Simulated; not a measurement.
Results of PBE0 form with 10 % exact exchange (PAW) for 1T (CdI2-type) HfS₂.

Run with plane-wave cutoff 460 eV, 9×9×4 k mesh (along the axes of the cell as run), Fermi–Dirac smearing 0.01 eV, scalar-relativistic PAW data made under PBE.

Cell (relaxed with PBE-D3(BJ)):

```yaml
crystal:
  lattice:
    - [3.60581, 0.00000, 0.00000]
    - [-1.80291, 3.12273, 0.00000]
    - [0.00000, 0.00000, 5.76990]
  atoms:
    - { symbol: Hf, position: [0.00000, 0.00000, 0.00000] }
    - { symbol: S, position: [0.66667, 0.33333, 0.74759] }
    - { symbol: S, position: [0.33333, 0.66667, 0.25241] }
```

Question: Predict the band gap, smallest direct gap on the k points sampled and Γ–Γ gap.

Answer: 
- band gap = 1.42 eV
- smallest direct gap on the k points sampled = 2.44 eV
- Γ–Γ gap = 2.48 eV

Measured, for comparison: band gap 1.8 eV (temperature not stated, not corrected to a static lattice, fundamental, indirect, sources range from 1.80 to 1.96; as tabulated in Rybak et al. (2022), arXiv:2210.12074).

Note: cell and atoms aren't relaxed at this level (pressure 2.3 GPa); the layer spacing is that of PBE-D3(BJ), which includes dispersion.

Spin–orbit coupling is not included.

Computed values are for the static lattice.
